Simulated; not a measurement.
Data sheet: CsBr (DFT)

CsBr:
```
CELL_PARAMETERS angstrom
      4.24215     0.00000     0.00000
      0.00000     4.24215     0.00000
      0.00000     0.00000     4.24215
ATOMIC_POSITIONS crystal
  Cs 0.00000 0.00000 0.00000
  Br 0.50000 0.50000 0.50000
```

Space group Pm-3m (No. 221), CsCl type; conventional cell a = b = c = 4.2421 Å, α = β = γ = 90.00°.

Method: PBEsol (plane waves, PAW). Structure relaxed to zero pressure with the same functional. Other levels are named where they apply.

Cell and energy:

| Item | Value |
|---|---|
| Volume per atom | 38.17 Å³ |
| Density | 4.63 g/cm³ |
| Formation energy from the elements (no fitted shifts) | -1780 meV/atom |

Electronic structure:

| Quantity | Result |
|---|---|
| Band gap | 4.45 eV (direct) |
| Valence-band maximum | at Γ |
| Conduction-band minimum | at Γ |
| Electron effective mass | 0.29 mₑ (isotropic) |
| Electron effective mass with spin–orbit coupling | 0.29 mₑ (isotropic) |
| Hole effective mass, band 1 of 3 at the edge | 3.7 along [100], 3.7 along [110], 2.2 along [111] (mₑ) |
| Hole effective mass, band 2 of 3 at the edge | 3.7 along [100], 1.8 along [110], 2.2 along [111] (mₑ) |
| Hole effective mass, band 3 of 3 at the edge | 0.42 along [100], 0.47 along [110], 0.50 along [111] (mₑ) |
| Hole effective mass with spin–orbit coupling, band 1 of 2 at the edge | 3.2 along [100], 2.3 along [110], 2.1 along [111] (mₑ) |
| Hole effective mass with spin–orbit coupling, band 2 of 2 at the edge | 0.55 along [100], 0.58 along [110], 0.60 along [111] (mₑ) |
| HSE06 gap on the PBEsol cell | 5.83 eV |
| Gap with spin–orbit coupling | 4.26 eV |

Mechanics:

| Item | Value |
|---|---|
| Bulk modulus (Birch–Murnaghan fit) | 158 kbar |
| Pressure derivative B′ | 5.3 |

Measured values beside these (the calculation is for a static lattice, so differences also hold thermal and zero-point effects unless the basis says static lattice):

| quantity | measured | PBEsol | basis and source |
|---|---|---|---|
| gap (eV) | 7.30 | 4.45 (4.26 with spin–orbit coupling); HSE06 5.83 | temperature not stated; as given in arXiv:cond-mat/9809176 |
| ΔH_f (eV/atom) | -2.10 | -1.78 | room temperature; 298 K; as given in Amanda Wang, Ryan Kingsbury, Matthew McDermott et al., Scientific Reports (2021), doi:10.1038/s41598-021-94550-5 |

Symmetry was held in the PBEsol relaxation. The references are the lowest solids computed at this level, not always the standard phases. Spin–orbit coupling is left out wherever it is not named.

Potentials: the later of the program's two PAW sets.
